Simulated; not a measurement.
Lattice thermal conductivity (direction average) of ZnS (zinc blende, F-43m) from the linearised phonon Boltzmann equation (three-phonon plus isotope scattering), DFT at the r2SCAN level; third-order constants from a 54-atom supercell out to 4.9 Å, harmonic mesh 6×6×6, k mesh 6×6×6, scattering mesh 17×17×17. Another polymorph of this substance is known too; which is more stable was not tested here. Dynamical quadrupoles are not included in the interpolation of the phonons between the solved wave vectors. Unless called populations, κ holds the coherence term between modes besides the Boltzmann populations.

| T (K) | κ (W/m/K) |
|---|---|
| 200 | 64.6 |
| 250 | 50.8 |
| 300 | 42.2 |
| 400 | 31.8 |
| 500 | 25.7 |
| 600 | 21.7 |
| 800 | ? |

Fit a power law y = A x^b to κ (y) against T (x) over the rows shown, predict the withheld row, and say how far to trust it.

With u = ln x and v = ln y, the means are 5.854 and 3.604, Σ(u−ū)(v−v̄) = -0.8768 and Σ(u−ū)² = 0.8856, so the slope is -0.990 and the intercept 9.399. The largest residual of the fit is 0.90. At x = 800 it predicts 16.1; the computed value is 16.6, so the extrapolation misses by -0.5 (-2.7 %). The form of the fit is imposed, not derived, and one withheld row is a single test of it.

Computed at 300 K against measurement: lattice thermal conductivity 42.2 computed, 27 measured W/(m K) (+56 %; Cormac Toher, Corey Oses, Jose J. Plata et al., Physical Review Materials (2017), arXiv:1611.05714).  

Supercell, cutoff and meshes were set by a common rule and not converged for this crystal in particular.

The crystal is held in this phase throughout; melting and phase transitions are not modelled.

The PAW data sets were generated under PBE and serve the other functionals too.
